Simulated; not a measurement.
For rock-salt KI, PBEsol+SOC (plane waves, PAW) gives:

| Property | Result |
|---|---|
| equilibrium lattice constant a | 7.009 Å |
| bulk modulus | 12.1 GPa |
| band gap at the measured cell | 3.49 eV |

What does Hartree–Fock (PAW) give for the same quantities?


- lattice constant a: 7.441 Å (increases by 6.2 %)
- bulk modulus: 9.01 GPa (drops by 26 %)
- band gap at the measured cell: 10.89 eV (increases by 7.40 eV)

For comparison: bulk modulus 12.7 GPa (measured, 4 K, zero-point motion not removed; as tabulated in Doll and Stoll (1998), arXiv:cond-mat/9801031); band gap 6.1 eV (measured, temperature not stated, no zero-point or thermal correction, our sources range from 6.10 to 6.17; as tabulated in Aguado et al. (1998), arXiv:cond-mat/9809176).

Changes are worked out from the printed values.

Unless a cell is named, each level is at its own relaxed cell (PBEsol+SOC 43.05, Hartree–Fock 51.50 Å³/atom).

Spin–orbit coupling is included only where a level's name says +SOC; with heavier elements it mostly lowers gaps and can invert bands. Density-functional gaps are differences of (generalised) Kohn–Sham levels.

Caveats: Hartree–Fock's relaxed cell is over a tenth larger in volume than the measured one, since it leaves out electron correlation and with it dispersion. The program's density-functional and Hartree–Fock values are scalar-relativistic unless marked +SOC, with PAW data made under PBE.
